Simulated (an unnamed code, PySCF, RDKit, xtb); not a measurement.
# Solving CN, step by step, part 2 of 2

Task: start from the formula CN (odd number of electrons), draw up candidate structures, narrow them down in stages, and characterise the one that lies lowest at 298.15 K.

xtb, the unnamed code and PySCF; isolated molecules. Earlier steps stand in the parts before.

## (14) The cation at the same geometry (PBE0/def2-TZVPD)

input.yaml reads:

```yaml
crystal:
  periodic: [false, false, false]
  atoms:
    - {symbol: C, position_ang: [0.000000, 0.000000, -0.585228]}
    - {symbol: "N", position_ang: [0.000000, 0.000000, 0.585228]}
basis:
  gaussian: {orbitals: def2-TZVPD}
total_charge: 1
hamiltonian: {xc: {name: PBE0}}
```

Command:

```console
dft run input.yaml --threads 1 --pin off --max-ram 2610MiB --events-out events.jsonl --progress --plain --runs-dir runs
```

Log:

```text
Warning: RAYON_NUM_THREADS=1 ignored (pool sized by the plan → 1); use --threads N
Functional definition: PBE0
  name "PBE0"
  parameter a = 0.25
  parameter kappa = 0.804
  parameter beta = 0.06672455060314922
  exchange = (1 - a)*pbe_x(kappa = kappa, mu = beta*pi^2/3) + a*exact_x
  correlation = pbe_c(beta = beta)
353 factors; their error is unknown
mean field evaluation 1: about -2487.7600 eV, gradient 9.3e1 eV
mean field evaluation 2: about -2383.4066 eV, gradient 2.0e2 eV
mean field evaluation 4: about -2504.8324 eV, gradient 1.8e1 eV
mean field evaluation 8: about -2505.4783 eV, gradient 3.6e-2 eV
mean field evaluation 16: about -2504.0262 eV, gradient 1.6e1 eV
mean field -2505.48953039 eV, -92.0750419602 hartree, gradient 2.3e-5 eV, S^2 0.000000; 1 other end points of the search recorded, 0 dependent functions left out
reference -2505.48954570 eV, -92.0750425225 hartree; 6, 6 occupied and 68, 68 virtual orbitals, 353 factors
Total energy: -2505.48954570 eV, -92.0750425225 hartree
```

Wall time 1.6 s (1 thread of AMD EPYC (Zen 3), shared host).

Difference from the parent: 15.20 eV. Only this spin of the product was run; a higher spin can lie lower.

## (15) The anion at the same geometry (PBE0/def2-TZVPD)

input.yaml reads:

```yaml
crystal:
  periodic: [false, false, false]
  atoms:
    - symbol: C
      position_ang: [0.000000, 0.000000, -0.585228]
    - symbol: "N"
      position_ang: [0.000000, 0.000000, 0.585228]
basis:
  gaussian:
    orbitals: def2-TZVPD
total_charge: -1
magnetization:
  spin_polarized: false
hamiltonian:
  xc: {name: PBE0}
scf:
  lower_state_search: "off"
```

Command:

```console
dft run input.yaml --threads 1 --pin off --max-ram 2610MiB --events-out events.jsonl --progress --plain --runs-dir runs
```

Log, cut to the lines that bear on the results:

```text
Warning: RAYON_NUM_THREADS=1 ignored (pool sized by the plan → 1); use --threads N
[... 2 set-up lines as earlier in the session ...]
[...]
353 factors; their error is unknown
[...]
mean field -2524.55768992 eV, -92.7757838979 hartree, gradient 9.7e-7 eV, S^2 0.000000; 0 other end points of the search recorded, 0 dependent functions left out
reference -2524.55771322 eV, -92.7757847543 hartree; 7, 7 occupied and 67, 67 virtual orbitals, 353 factors
Total energy: -2524.55771322 eV, -92.7757847543 hartree
Checks for a lower state left out: stability, starts, cluster_reference, orbital_swaps, neighbouring_geometries, increment
```

Wall time 1 s (1 thread of AMD EPYC (Zen 3), shared host).

Parent less the species with the added electron: 3.87 eV.

## (16) Polarisability (PBE0/def2-SVPD)

calc.py reads:

```python
import numpy
from pyscf import gto, dft
from pyscf.prop.polarizability import uks

mol = gto.M(
    atom=[
    ('C', (0.000000, 0.000000, -0.585228)),
    ('N', (0.000000, 0.000000, 0.585228)),
],
    max_memory=1860,
    spin=1,
    charge=0,
    verbose=3,
    basis='def2-svpd',
)

myscf = dft.UKS(mol, xc='pbe0')
myscf = myscf.density_fit(auxbasis='def2-universal-jkfit')
myscf.grids.level = 3
myscf.max_cycle = 100
myscf.kernel()
if not myscf.converged:
    myscf = myscf.newton().run(myscf.mo_coeff, myscf.mo_occ)

energy = myscf.e_tot
print(f'total energy: {energy:.8f} hartree')
pol = uks.Polarizability(myscf)
alpha = pol.polarizability()
print('isotropic polarizability %.4f bohr^3' % (numpy.trace(alpha) / 3))
alpha_w = pol.polarizability_with_freq(freq=0.0773)
```

Command:

```console
OMP_NUM_THREADS=1 python calc.py
```

Log:

```text
WARN: HOMO -0.313630939861135 >= LUMO -0.313630939861135

converged SCF energy = -92.5291588493836  <S^2> = 0.76589017  2S+1 = 2.0158275
total energy: -92.52915885 hartree
isotropic polarizability 19.5783 bohr^3
```

## (17) The quartet at the same geometry (PBE0/def2-TZVPD)

input.yaml reads:

```yaml
basis:
  gaussian:
    orbitals: def2-TZVPD
crystal:
  periodic: [false, false, false]
  atoms:
    - symbol: C
      position_ang: [0.000000, 0.000000, -0.585228]
    - symbol: N
      position_ang: [0.000000, 0.000000, 0.585228]
magnetization:
  spin_polarized: true
  initial_magnetization: 3
hamiltonian:
  xc: {name: PBE0}
```

Command:

```console
dft run input.yaml --threads 1 --pin off --max-ram 2610MiB --events-out events.jsonl --progress --plain --runs-dir runs
```

Log, cut to the lines that bear on the results:

```text
Warning: RAYON_NUM_THREADS=1 ignored (pool sized by the plan → 1); use --threads N
[... 7 set-up lines as earlier in the session ...]
353 factors; their error is unknown
mean field evaluation 1: about -2512.2233 eV, gradient 1.9e1 eV
mean field evaluation 2: about -2510.8164 eV, gradient 2.5e1 eV
mean field evaluation 4: about -2513.6970 eV, gradient 1.5e0 eV
mean field evaluation 8: about -2513.7335 eV, gradient 1.3e-1 eV
mean field evaluation 16: about -2513.7335 eV, gradient 9.1e-5 eV
mean field evaluation 32: about -2513.7335 eV, gradient 4.4e-5 eV
mean field -2514.64377977 eV, -92.4114544199 hartree, gradient 5.4e-6 eV, S^2 3.760423; 2 other end points of the search recorded, 0 dependent functions left out
reference -2514.64380123 eV, -92.4114552083 hartree; 8, 5 occupied and 66, 69 virtual orbitals, 353 factors
Total energy: -2514.64380123 eV, -92.4114552083 hartree
```

Run time: 7 s. Hardware: 1 thread of AMD EPYC (Zen 3), shared host.

It lies 6.05 eV above the doublet.

## (18) Stability of the SCF solution (PBE0/def2-SVP)

input.py reads:

```python
from pyscf import gto, dft

mol = gto.Mole()
mol.atom = [
    ('C', (0.000000, 0.000000, -0.585228)),
    ('N', (0.000000, 0.000000, 0.585228)),
]
mol.max_memory = 1860
mol.verbose = 3
mol.charge = 0
mol.basis = 'def2-svp'
mol.spin = 1
mol.build()

calc0 = dft.UKS(mol, xc='pbe0')
calc0 = calc0.density_fit(auxbasis='def2-universal-jkfit')
calc0.grids.level = 3
calc0.max_cycle = 100
calc0.kernel()
if not calc0.converged:
    calc0 = calc0.newton().run(calc0.mo_coeff, calc0.mo_occ)

energy = calc0.e_tot
print('Final energy', energy)
mo_i, mo_e, stable_i, stable_e = calc0.stability(internal=True, external=True, return_status=True)
print('stable: internal', stable_i, 'external', stable_e)
```

Command:

```console
OMP_NUM_THREADS=1 python input.py
```

Log:

```text
WARN: HOMO -0.313331856525024 >= LUMO -0.313331856525024

converged SCF energy = -92.5257024901743  <S^2> = 0.7647395  2S+1 = 2.0146856
Final energy -92.52570249017434
<class 'pyscf.df.df_jk.DFUKS'> wavefunction is stable in the internal stability analysis
<class 'pyscf.df.df_jk.DFUKS'> wavefunction is stable in the real -> complex stability analysis
<class 'pyscf.df.df_jk.DFUKS'> wavefunction has an UHF/UKS -> GHF/GKS instability
stable: internal True external False
```

The stability test raises a flag; for an open shell a flag towards a general spinor solution can be the free rotation of the spin.

## (19) Outcome

What follows sums up all 2 parts.

```
                                                        quantity                                                                  value
                                          lowest structure found                                                    [C]#N, doublet, C∞v
                                                          funnel  3 starts, 1 minima at GFN2-xTB, 1 screening runs, 1 relaxed, 1 ranked
harmonic wavenumbers, lowest and highest (B3LYP-D3(BJ)/def2-SVP)                                                     2179 and 2179 cm⁻¹
                             rotational constants, same geometry                                                             1.903 cm⁻¹
                                 dipole moment (PBE0/def2-TZVPD)                                                                 1.48 D
            HOMO energy (highest over α and β) (PBE0/def2-TZVPD)                                                              -10.79 eV
             LUMO energy (lowest over α and β) (PBE0/def2-TZVPD)                                                               -6.40 eV
                           lowest excitation (TD-PBE0/def2-SVPD)                                                    1.50 eV (f = 0.004)
              vertical ionisation energy (to the singlet cation)                                                               15.20 eV
                                      vertical electron affinity                                                                3.87 eV
                                   vertical quartet less doublet                                                               +6.05 eV
```

In words: The lowest structure found is `[C]#N`. A large T1 diagnostic among the finalists warns that one reference determinant may not suffice. It concerns: the winner. Measured dipole moment: 1.45 D (Liu, Meijer, Perez-Rios, Phys. Chem. Chem. Phys. 22 (2020) 24191); the calculated dipole moment, 1.48 D, differs by +0.03 D. The stability test raises a flag; for an open shell a flag towards a general spinor solution can be the free rotation of the spin. Measured bands beside the harmonic value that lies nearest after scaling by 0.96 (printed unscaled): 2044.4 cm⁻¹ (5 K; molecule matrix; “Cyanides, Isocyanides, and Hydrides of Zn, Cd and Hg from Metal Atom and HCN Reactions: Matrix Infrared Spectra and Electronic Structure Calculations”, 2021, pmc:8518711), calculated 2179 cm⁻¹. The calculated value lies +6.6 % away; anharmonicity is left out, and bands are matched by nearness alone, so a match can be wrong and a large miss can look smaller than it is. Of 3 measured bands 1 are shown: one to each calculated mode, the highest modes. Two atoms have one connectivity; only another electronic state could lie lower.
